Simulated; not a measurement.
# AlH2− (singlet): PBE, r2SCAN, B97M-V over a scan of the scale of all distances, 6-31++G**, part 2 of 3

Gaussian basis; 6-31++G**, all electrons in the functionals.

## Step 13: r2SCAN, 1.307

in.yaml reads:

```yaml
crystal:
  periodic: [false, false, false]
  atoms:
    - {symbol: Al, position_ang: [0.000000, -0.105930, 0.000000]}
    - {symbol: H, position_ang: [0.000000, 1.417823, -1.611375]}
    - {symbol: H, position_ang: [0.000000, 1.417824, 1.611374]}
basis:
  gaussian: {orbitals: "6-31++G**"}
total_charge: -1
magnetization: {spin_polarized: true, initial_magnetization: 0}
hamiltonian: {xc: {name: r2SCAN}}
```

Command:

```sh
$ dft run in.yaml --threads 1 --pin off --events-out ev --progress --plain --max-ram 2393MiB
```

Output, shortened:

```text
Functional definition: r2SCAN
  name "r2SCAN"
  cite "Furness, Kaplan, Ning, Perdew & Sun, J. Phys. Chem. Lett. 11, 8208 (2020) doi:10.1021/acs.jpclett.0c02405"
  cite "Furness, Kaplan, Ning, Perdew & Sun, J. Phys. Chem. Lett. 11, 9248 (2020) doi:10.1021/acs.jpclett.0c03077"
  parent r2scan
[...]
353 factors; their error is unknown
[...]
mean field -6626.14876807 eV, -243.5064758617 hartree, gradient 1.5e-5 eV, S^2 0.000000; 1 other end points of the search recorded, 0 dependent functions left out
reference -6626.14879712 eV, -243.5064769292 hartree; 8, 8 occupied and 27, 27 virtual orbitals, 353 factors
Total energy: -6626.14879712 eV, -243.5064769292 hartree
```

Run time: 2.8 s. Hardware: 1 thread of Arm Neoverse V1, shared host.

From the report: ⟨S²⟩ of the determinant 0.000 (pure singlet: 0.00).

From 1.000: +24.5 kcal/mol.

## Step 14: r2SCAN, 1.482

in.yaml reads:

```yaml
crystal:
  periodic: [false, false, false]
  atoms:
    - {symbol: Al, position_ang: [0.000000, -0.120114, 0.000000]}
    - {symbol: H, position_ang: [0.000000, 1.607661, -1.827129]}
    - {symbol: H, position_ang: [0.000000, 1.607662, 1.827128]}
basis:
  gaussian: {orbitals: "6-31++G**"}
total_charge: -1
hamiltonian: {xc: {name: r2SCAN}}
```

Launched as before.

Output, shortened:

```text
Functional definition: r2SCAN
  name "r2SCAN"
  cite "Furness, Kaplan, Ning, Perdew & Sun, J. Phys. Chem. Lett. 11, 8208 (2020) doi:10.1021/acs.jpclett.0c02405"
  cite "Furness, Kaplan, Ning, Perdew & Sun, J. Phys. Chem. Lett. 11, 9248 (2020) doi:10.1021/acs.jpclett.0c03077"
  parent r2scan
[...]
353 factors; their error is unknown
[...]
mean field -6625.32212415 eV, -243.4760972581 hartree, gradient 1.7e-5 eV, S^2 0.000000; 0 other end points of the search recorded, 0 dependent functions left out
reference -6625.32213672 eV, -243.4760977200 hartree; 8, 8 occupied and 27, 27 virtual orbitals, 353 factors
Total energy: -6625.32213672 eV, -243.4760977200 hartree
```

It took 0.87 s on 1 thread of Arm Neoverse V1, shared host.

From 1.000: +43.5 kcal/mol.

## Step 15: r2SCAN, 1.778

in.yaml reads:

```yaml
crystal:
  periodic: [false, false, false]
  atoms:
    - {symbol: Al, position_ang: [0.000000, -0.144104, 0.000000]}
    - {symbol: H, position_ang: [0.000000, 1.928760, -2.192062]}
    - {symbol: H, position_ang: [0.000000, 1.928761, 2.192061]}
basis:
  gaussian: {orbitals: "6-31++G**"}
total_charge: -1
magnetization: {spin_polarized: true, initial_magnetization: 0}
hamiltonian: {xc: {name: r2SCAN}}
output: {forces: true}
```

Same command.

Output, shortened:

```text
Functional definition: r2SCAN
  name "r2SCAN"
  cite "Furness, Kaplan, Ning, Perdew & Sun, J. Phys. Chem. Lett. 11, 8208 (2020) doi:10.1021/acs.jpclett.0c02405"
  cite "Furness, Kaplan, Ning, Perdew & Sun, J. Phys. Chem. Lett. 11, 9248 (2020) doi:10.1021/acs.jpclett.0c03077"
  parent r2scan
[...]
353 factors; their error is unknown
[...]
reference -6624.11997995 eV, -243.4319192732 hartree; 8, 8 occupied and 27, 27 virtual orbitals, 353 factors
Total energy: -6624.11997995 eV, -243.4319192732 hartree
Atom 0 at     0.000000    -0.144104     0.000000 Å, force    -0.000000     1.574655    -0.000000 eV/Å
Atom 1 at     0.000000     1.928760    -2.192062 Å, force     0.000000    -0.787327     0.692509 eV/Å
Atom 2 at     0.000000     1.928761     2.192061 Å, force     0.000000    -0.787328    -0.692509 eV/Å
Dipole moment:     0.000000    -1.813128     0.000000 e Å
```

It took 6.5 s on 1 thread of Arm Neoverse V1, shared host.

From the report: ⟨S²⟩ of the determinant 0.000 (pure singlet: 0.00).

From 1.000: +71.2 kcal/mol.

## Step 16: r2SCAN, 1.983

in.yaml reads:

```yaml
crystal:
  periodic: [false, false, false]
  atoms:
    - {symbol: Al, position_ang: [0.000000, -0.160719, 0.000000]}
    - {symbol: H, position_ang: [0.000000, 2.151142, -2.444803]}
    - {symbol: H, position_ang: [0.000000, 2.151143, 2.444801]}
basis:
  gaussian: {orbitals: "6-31++G**"}
total_charge: -1
magnetization: {spin_polarized: true, initial_magnetization: 0}
hamiltonian: {xc: {name: r2SCAN}}
output: {forces: true}
```

Launched as before.

Output:

```text
Functional definition: r2SCAN
  name "r2SCAN"
  cite "Furness, Kaplan, Ning, Perdew & Sun, J. Phys. Chem. Lett. 11, 8208 (2020) doi:10.1021/acs.jpclett.0c02405"
  cite "Furness, Kaplan, Ning, Perdew & Sun, J. Phys. Chem. Lett. 11, 9248 (2020) doi:10.1021/acs.jpclett.0c03077"
  parent r2scan
  parameter k0 = 0.174
  parameter k1 = 0.065
  parameter a1 = 4.9479
  exchange = r2scan_x(k0 = k0, k1 = k1, a1 = a1)
  correlation = r2scan_c
353 factors; their error is unknown
mean field evaluation 1: about -6619.4818 eV, gradient 1.4e1 eV
mean field evaluation 2: about -6583.7575 eV, gradient 3.2e1 eV
mean field evaluation 4: about -6623.4608 eV, gradient 1.3e0 eV
mean field evaluation 8: about -6623.4665 eV, gradient 8.2e-2 eV
mean field evaluation 16: about -6623.4666 eV, gradient 1.2e-5 eV
mean field evaluation 32: about -6623.5436 eV, gradient 1.8e-5 eV
mean field evaluation 64: about -6622.8891 eV, gradient 3.7e-2 eV
mean field evaluation 96: about -6620.6105 eV, gradient 6.2e0 eV
mean field -6623.54357408 eV, -243.4107367483 hartree, gradient 1.6e-5 eV, S^2 0.513139; 15 other end points of the search recorded, 0 dependent functions left out
the calculation of the forces begins
reference -6623.54360750 eV, -243.4107379765 hartree; 8, 8 occupied and 27, 27 virtual orbitals, 353 factors
Total energy: -6623.54360750 eV, -243.4107379765 hartree
Atom 0 at     0.000000    -0.160719     0.000000 Å, force     0.000000     0.995740    -0.000000 eV/Å
Atom 1 at     0.000000     2.151142    -2.444803 Å, force    -0.000000    -0.497870     0.416147 eV/Å
Atom 2 at     0.000000     2.151143     2.444801 Å, force    -0.000000    -0.497870    -0.416146 eV/Å
Dipole moment:    -0.000000    -1.850434     0.000000 e Å
```

Run time: 8 s. Hardware: 1 thread of Arm Neoverse V1, shared host.

From the report: ⟨S²⟩ of the determinant 0.513 (pure singlet: 0.00). The determinant is far from a pure spin state, so its energy mixes those of several spin states (harmless only where they are near-degenerate, as at dissociation).

From 1.000: +84.5 kcal/mol.

## Step 17: r2SCAN, 2.376

in.yaml reads:

```yaml
crystal:
  periodic: [false, false, false]
  atoms:
    - {symbol: Al, position_ang: [0.000000, -0.192571, 0.000000]}
    - {symbol: H, position_ang: [0.000000, 2.577465, -2.929325]}
    - {symbol: H, position_ang: [0.000000, 2.577467, 2.929323]}
basis:
  gaussian: {orbitals: "6-31++G**"}
total_charge: -1
magnetization: {spin_polarized: true, initial_magnetization: 0}
hamiltonian: {xc: {name: r2SCAN}}
output: {forces: true}
```

The command is unchanged.

Output:

```text
Functional definition: r2SCAN
  name "r2SCAN"
  cite "Furness, Kaplan, Ning, Perdew & Sun, J. Phys. Chem. Lett. 11, 8208 (2020) doi:10.1021/acs.jpclett.0c02405"
  cite "Furness, Kaplan, Ning, Perdew & Sun, J. Phys. Chem. Lett. 11, 9248 (2020) doi:10.1021/acs.jpclett.0c03077"
  parent r2scan
  parameter k0 = 0.174
  parameter k1 = 0.065
  parameter a1 = 4.9479
  exchange = r2scan_x(k0 = k0, k1 = k1, a1 = a1)
  correlation = r2scan_c
353 factors; their error is unknown
mean field evaluation 1: about -6617.8019 eV, gradient 1.4e1 eV
mean field evaluation 2: about -6578.5723 eV, gradient 3.2e1 eV
mean field evaluation 4: about -6621.4561 eV, gradient 5.9e0 eV
mean field evaluation 8: about -6622.5767 eV, gradient 1.5e0 eV
mean field evaluation 16: about -6622.5821 eV, gradient 1.0e-5 eV
mean field evaluation 32: about -6622.9535 eV, gradient 3.3e-6 eV
mean field evaluation 64: about -6619.1667 eV, gradient 1.2e1 eV
mean field evaluation 96: about -6622.9531 eV, gradient 1.1e-1 eV
mean field evaluation 128: about -6622.6718 eV, gradient 5.2e-1 eV
mean field evaluation 160: about -6622.8794 eV, gradient 4.5e-1 eV
mean field -6622.95347155 eV, -243.3890508803 hartree, gradient 2.3e-6 eV, S^2 0.976517; 16 other end points of the search recorded, 0 dependent functions left out
the calculation of the forces begins
reference -6622.95350947 eV, -243.3890522738 hartree; 8, 8 occupied and 27, 27 virtual orbitals, 353 factors
Total energy: -6622.95350947 eV, -243.3890522738 hartree
Atom 0 at     0.000000    -0.192571     0.000000 Å, force     0.000000     0.473040    -0.000000 eV/Å
Atom 1 at     0.000000     2.577465    -2.929325 Å, force    -0.000000    -0.236520     0.179232 eV/Å
Atom 2 at     0.000000     2.577467     2.929323 Å, force    -0.000000    -0.236520    -0.179232 eV/Å
Dipole moment:     0.000000    -1.958022     0.000001 e Å
```

Wall time 11 s (1 thread of Arm Neoverse V1, shared host).

From the report: ⟨S²⟩ of the determinant 0.977 (pure singlet: 0.00). The determinant is far from a pure spin state, so its energy mixes those of several spin states (harmless only where they are near-degenerate, as at dissociation).

From 1.000: +98.1 kcal/mol.

## Step 18: B97M-V, 0.872

in.yaml reads:

```yaml
crystal:
  periodic: [false, false, false]
  atoms:
    - {symbol: Al, position_ang: [0.000000, -0.070674, 0.000000]}
    - {symbol: H, position_ang: [0.000000, 0.945938, -1.075072]}
    - {symbol: H, position_ang: [0.000000, 0.945939, 1.075072]}
basis:
  gaussian: {orbitals: "6-31++G**"}
total_charge: -1
magnetization: {spin_polarized: true, initial_magnetization: 0}
hamiltonian: {xc: {name: B97M-V}}
```

Launched as before.

Output, shortened:

```text
Functional definition: B97M-V
  name "B97M-V"
  cite "Mardirossian & Head-Gordon, J. Chem. Phys. 142, 074111 (2015) doi:10.1063/1.4907719"
  cite "Becke, J. Chem. Phys. 107, 8554 (1997) doi:10.1063/1.475007"
  cite "Vydrov & Van Voorhis, J. Chem. Phys. 133, 244103 (2010) doi:10.1063/1.3521275"
  # Of w^i u^j: cxij and so on, Table III.
[...]
  gx(w, u) = cx00 + cx01*u + cx02*u^2 + (cx10 + cx11*u)*w
[...]
  gos(w, u) = cos00 + cos01*u + cos03*u^3 + cos10*w + cos32*w^3*u^2
[...]
      + integral(e_c_pw_mod_opposite_spin*gos(b97_w_opposite, b97_u_opposite)) + vv10(b, c)
353 factors; their error is unknown
[...]
mean field -6626.27343758 eV, -243.5110573817 hartree, gradient 7.9e-6 eV, S^2 0.000000; 4 other end points of the search recorded, 0 dependent functions left out
reference -6626.27348404 eV, -243.5110590891 hartree; 8, 8 occupied and 27, 27 virtual orbitals, 353 factors
Total energy: -6626.27348404 eV, -243.5110590891 hartree
```

Wall time 6.5 s (1 thread of Arm Neoverse V1, shared host).

From the report: ⟨S²⟩ of the determinant 0.000 (pure singlet: 0.00).

## Step 19: B97M-V, 1.000

in.yaml reads:

```yaml
crystal:
  periodic: [false, false, false]
  atoms:
    - {symbol: Al, position_ang: [0.000000, -0.081048, 0.000000]}
    - {symbol: H, position_ang: [0.000000, 1.084792, -1.232881]}
    - {symbol: H, position_ang: [0.000000, 1.084792, 1.232880]}
basis:
  gaussian: {orbitals: "6-31++G**"}
total_charge: -1
magnetization: {spin_polarized: true, initial_magnetization: 0}
hamiltonian: {xc: {name: B97M-V}}
```

The command is unchanged.

Output, shortened:

```text
Functional definition: B97M-V
  name "B97M-V"
  cite "Mardirossian & Head-Gordon, J. Chem. Phys. 142, 074111 (2015) doi:10.1063/1.4907719"
  cite "Becke, J. Chem. Phys. 107, 8554 (1997) doi:10.1063/1.475007"
  cite "Vydrov & Van Voorhis, J. Chem. Phys. 133, 244103 (2010) doi:10.1063/1.3521275"
  # Of w^i u^j: cxij and so on, Table III.
[...]
  gx(w, u) = cx00 + cx01*u + cx02*u^2 + (cx10 + cx11*u)*w
[...]
  gos(w, u) = cos00 + cos01*u + cos03*u^3 + cos10*w + cos32*w^3*u^2
[...]
      + integral(e_c_pw_mod_opposite_spin*gos(b97_w_opposite, b97_u_opposite)) + vv10(b, c)
353 factors; their error is unknown
[...]
mean field -6626.84033731 eV, -243.5318905624 hartree, gradient 1.2e-5 eV, S^2 0.000000; 1 other end points of the search recorded, 0 dependent functions left out
reference -6626.84038547 eV, -243.5318923323 hartree; 8, 8 occupied and 27, 27 virtual orbitals, 353 factors
Total energy: -6626.84038547 eV, -243.5318923323 hartree
```

Run time: 2.6 s. Hardware: 1 thread of Arm Neoverse V1, shared host.

From the report: ⟨S²⟩ of the determinant 0.000 (pure singlet: 0.00).

## Step 20: B97M-V, 1.120

in.yaml reads:

```yaml
crystal:
  periodic: [false, false, false]
  atoms:
    - {symbol: Al, position_ang: [0.000000, -0.090774, 0.000000]}
    - {symbol: H, position_ang: [0.000000, 1.214967, -1.380827]}
    - {symbol: H, position_ang: [0.000000, 1.214968, 1.380826]}
basis:
  gaussian: {orbitals: "6-31++G**"}
total_charge: -1
magnetization: {spin_polarized: true, initial_magnetization: 0}
hamiltonian: {xc: {name: B97M-V}}
```

Same command.

Output:

```text
Functional definition: B97M-V
  name "B97M-V"
  cite "Mardirossian & Head-Gordon, J. Chem. Phys. 142, 074111 (2015) doi:10.1063/1.4907719"
  cite "Becke, J. Chem. Phys. 107, 8554 (1997) doi:10.1063/1.475007"
  cite "Vydrov & Van Voorhis, J. Chem. Phys. 133, 244103 (2010) doi:10.1063/1.3521275"
  # Of w^i u^j: cxij and so on, Table III.
  parameter cx00 = 1.000
  parameter cx01 = 1.308
  parameter cx02 = 1.901
  parameter cx10 = 0.416
  parameter cx11 = 3.070
  parameter css00 = 1.000
  parameter css02 = -1.855
  parameter css10 = -5.668
  parameter css32 = -20.497
  parameter css42 = -20.364
  parameter cos00 = 1.000
  parameter cos01 = 1.573
  parameter cos03 = -6.298
  parameter cos10 = 2.535
  parameter cos32 = -6.427
  parameter b = 6.0
  parameter c = 0.01
  gx(w, u) = cx00 + cx01*u + cx02*u^2 + (cx10 + cx11*u)*w
  gss(w, u) = css00 + css02*u^2 + css10*w + (css32*w^3 + css42*w^4)*u^2
  gos(w, u) = cos00 + cos01*u + cos03*u^3 + cos10*w + cos32*w^3*u^2
  exchange = spin_sum(e_x_unif_s*gx(b97_w, b97_u_x))
  correlation = spin_sum(e_c_pw_mod_same_spin*gss(b97_w, b97_u_same))
      + integral(e_c_pw_mod_opposite_spin*gos(b97_w_opposite, b97_u_opposite)) + vv10(b, c)
353 factors; their error is unknown
mean field evaluation 1: about -6626.2276 eV, gradient 6.6e0 eV
mean field evaluation 2: about -6626.2804 eV, gradient 6.0e0 eV
mean field evaluation 4: about -6626.6867 eV, gradient 9.5e-2 eV
mean field evaluation 8: about -6626.6487 eV, gradient 5.6e-3 eV
mean field evaluation 16: about -6625.7999 eV, gradient 3.8e0 eV
mean field -6626.64869225 eV, -243.5248477363 hartree, gradient 2.0e-5 eV, S^2 0.000000; 1 other end points of the search recorded, 0 dependent functions left out
reference -6626.64874259 eV, -243.5248495862 hartree; 8, 8 occupied and 27, 27 virtual orbitals, 353 factors
Total energy: -6626.64874259 eV, -243.5248495862 hartree
```

It took 2.7 s on 1 thread of Arm Neoverse V1, shared host.

From the report: ⟨S²⟩ of the determinant 0.000 (pure singlet: 0.00).

From 1.000: +4.4 kcal/mol.

(Continued in part 3 of 3.)
